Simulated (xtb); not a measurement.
xtb input (GFN2-xTB):

```bash
xtb mol.xyz --gfn 2 --sp --chrg 0 --uhf 1
```
mol.xyz:
```
9

C     -0.00526853    -0.07818118     0.25668291
C      0.21432733    -0.71945097    -0.90441436
C     -0.06417696     0.73770674    -1.00647025
C     -0.11661065    -0.06504015     1.60843093
H      0.43553374    -1.62494026    -1.43935488
H      0.75052162     1.42463687    -1.23460956
H     -1.03194270     1.07391313    -1.37801979
H      0.01552548    -0.97202136     2.18420501
H     -0.33926529     0.84820500     2.14240385
```

Output:

```
-----------------------------------------------------------
     |                   =====================                   |
     |                           x T B                           |
     |                   =====================                   |
     |                         S. Grimme                         |
     |          Mulliken Center for Theoretical Chemistry        |
     |                    University of Bonn                     |
      -----------------------------------------------------------

   xtb is free software: you can redistribute it and/or modify it under
   the terms of the GNU Lesser General Public License as published by
   the Free Software Foundation, either version 3 of the License, or
   (at your option) any later version.

   xtb is distributed in the hope that it will be useful,
   but WITHOUT ANY WARRANTY; without even the implied warranty of
   MERCHANTABILITY or FITNESS FOR A PARTICULAR PURPOSE.  See the
   GNU Lesser General Public License for more details.

   Cite this work as:
   * C. Bannwarth, E. Caldeweyher, S. Ehlert, A. Hansen, P. Pracht,
     J. Seibert, S. Spicher, S. Grimme, WIREs Comput. Mol. Sci., 2020, 11,
     e01493. DOI: 10.1002/wcms.1493

   for GFN2-xTB:
   * C. Bannwarth, S. Ehlert and S. Grimme., J. Chem. Theory Comput., 2019,
     15, 1652-1671. DOI: 10.1021/acs.jctc.8b01176
   for GFN1-xTB:
   * S. Grimme, C. Bannwarth, P. Shushkov, J. Chem. Theory Comput., 2017,
     13, 1989-2009. DOI: 10.1021/acs.jctc.7b00118
   for GFN0-xTB:
   * P. Pracht, E. Caldeweyher, S. Ehlert, S. Grimme, ChemRxiv, 2019, preprint.
     DOI: 10.26434/chemrxiv.8326202.v1
   for GFN-FF:
   * S. Spicher and S. Grimme, Angew. Chem. Int. Ed., 2020, 59, 15665-15673.
     DOI: 10.1002/anie.202004239

   for ALPB and GBSA implicit solvation:
   * S. Ehlert, M. Stahn, S. Spicher, S. Grimme, J. Chem. Theory Comput.,
     2021, 17, 4250-4261. DOI: 10.1021/acs.jctc.1c00471

   for ddCOSMO and CPCM-X implicit solvation:
   * M. Stahn, S. Ehlert, S. Grimme, J. Phys. Chem. A,
     2023, XX, XXXX-XXXX. DOI: 10.1021/acs.jpca.3c04382

   for DFT-D4:
   * E. Caldeweyher, C. Bannwarth and S. Grimme, J. Chem. Phys., 2017,
     147, 034112. DOI: 10.1063/1.4993215
   * E. Caldeweyher, S. Ehlert, A. Hansen, H. Neugebauer, S. Spicher,
     C. Bannwarth and S. Grimme, J. Chem. Phys., 2019, 150, 154122.
     DOI: 10.1063/1.5090222
   * E. Caldeweyher, J.-M. Mewes, S. Ehlert and S. Grimme, Phys. Chem. Chem. Phys.
     2020, 22, 8499-8512. DOI: 10.1039/D0CP00502A

   for sTDA-xTB:
   * S. Grimme and C. Bannwarth, J. Chem. Phys., 2016, 145, 054103.
     DOI: 10.1063/1.4959605

   in the mass-spec context:
   * V. Asgeirsson, C. Bauer and S. Grimme, Chem. Sci., 2017, 8, 4879.
[...]
 molecular gradient             ...        0 min,  0.001 sec ( 25.288%)
 printout                       ...        0 min,  0.000 sec (  6.049%)

         :::::::::::::::::::::::::::::::::::::::::::::::::::::
         ::                     SUMMARY                     ::
         :::::::::::::::::::::::::::::::::::::::::::::::::::::
         :: total energy             -10.958549595895 Eh    ::
         :: gradient norm              0.029347024103 Eh/a0 ::
         :: HOMO-LUMO gap              4.521544901256 eV    ::
         ::.................................................::
         :: SCC energy               -11.167142011191 Eh    ::
         :: -> isotropic ES            0.001710824721 Eh    ::
         :: -> anisotropic ES          0.001890703990 Eh    ::
         :: -> anisotropic XC          0.010557155777 Eh    ::
         :: -> dispersion             -0.003821512522 Eh    ::
         :: repulsion energy           0.208592415295 Eh    ::
         :: add. restraining           0.000000000000 Eh    ::
         :: total charge               0.000000000000 e     ::
         :::::::::::::::::::::::::::::::::::::::::::::::::::::

           -------------------------------------------------
          |                Property Printout                |
           -------------------------------------------------

    * Orbital Energies and Occupations

         #    Occupation            Energy/Eh            Energy/eV
      -------------------------------------------------------------
         1        2.0000           -0.6452791             -17.5589
         2        2.0000           -0.5983134             -16.2809
         3        2.0000           -0.5620299             -15.2936
         4        2.0000           -0.5320779             -14.4786
         5        2.0000           -0.5026033             -13.6765
         6        2.0000           -0.4944707             -13.4552
         7        2.0000           -0.4875439             -13.2667
         8        2.0000           -0.4299319             -11.6990
         9        2.0000           -0.4121552             -11.2153
        10        2.0000           -0.4078653             -11.0986
        11        1.0000           -0.3234405              -8.8013 (HOMO)
        12                         -0.1572767              -4.2797 (LUMO)
        13                         -0.0353580              -0.9621
        14                          0.0705722               1.9204
Note: The following floating-point exceptions are signalling: IEEE_UNDERFLOW_FLAG IEEE_DENORMAL
normal termination of xtb
        15                          0.1011086               2.7513
        16                          0.1772008               4.8219
        17                          0.2546971               6.9307
        18                          0.2612645               7.1094
        19                          0.3240818               8.8187
        20                          0.4658569              12.6766
        21                          0.8534732              23.2242
      -------------------------------------------------------------
                  HL-Gap            0.1661637 Eh            4.5215 eV
             Fermi-level           -0.3030057 Eh           -8.2452 eV

     #   Z          covCN         q      C6AA      α(0)
     1   6 C        2.938     0.024    27.463     8.595
     2   6 C        2.885    -0.048    29.187     8.857
     3   6 C        3.803    -0.066    21.769     6.642
     4   6 C        2.832    -0.103    30.583     9.062
     5   1 H        0.926     0.047     2.357     2.401
     6   1 H        0.925     0.031     2.575     2.509
     7   1 H        0.925     0.031     2.575     2.509
     8   1 H        0.925     0.041     2.429     2.437
     9   1 H        0.926     0.043     2.413     2.429

 Mol. C6AA /au·bohr⁶  :        821.828689
 Mol. C8AA /au·bohr⁸  :      19390.041296
 Mol. α(0) /au        :         45.442853

Wiberg/Mayer (AO) data.
largest (>0.10) Wiberg bond orders for each atom

 ---------------------------------------------------------------------------
     #   Z sym  total        # sym  WBO       # sym  WBO       # sym  WBO
 ---------------------------------------------------------------------------
     1   6 C    3.955 --     4 C    1.567     2 C    1.427     3 C    0.941
     2   6 C    3.669 --     1 C    1.427     3 C    0.997     5 H    0.966
                             4 C    0.229
     3   6 C    3.920 --     2 C    0.997     7 H    0.956     6 H    0.956
                             1 C    0.941
     4   6 C    3.814 --     1 C    1.567     9 H    0.975     8 H    0.970
                             2 C    0.229
     5   1 H    0.998 --     2 C    0.966
     6   1 H    0.998 --     3 C    0.956
     7   1 H    0.998 --     3 C    0.956
     8   1 H    0.998 --     4 C    0.970
     9   1 H    0.998 --     4 C    0.975
 ---------------------------------------------------------------------------

Topologies differ in total number of bonds
Writing topology from bond orders to xtbtopo.mol

molecular dipole:
                 x           y           z       tot (Debye)
 q only:        0.007      -0.025      -0.029
   full:        0.015      -0.040      -0.084       0.239
molecular quadrupole (traceless):
                xx          xy          yy          xz          yz          zz
 q only:       -0.601      -0.202       0.314      -0.105       0.150       0.287
  q+dip:       -2.048      -0.694       0.937      -0.446       0.903       1.110
   full:       -0.744      -0.306       0.541      -0.176       0.475       0.204

           -------------------------------------------------
          | TOTAL ENERGY              -10.958549595895 Eh   |
          | GRADIENT NORM               0.029347024103 Eh/α |
          | HOMO-LUMO GAP               4.521544901256 eV   |
           -------------------------------------------------

------------------------------------------------------------------------
------------------------------------------------------------------------
 total:
 SCF:
```
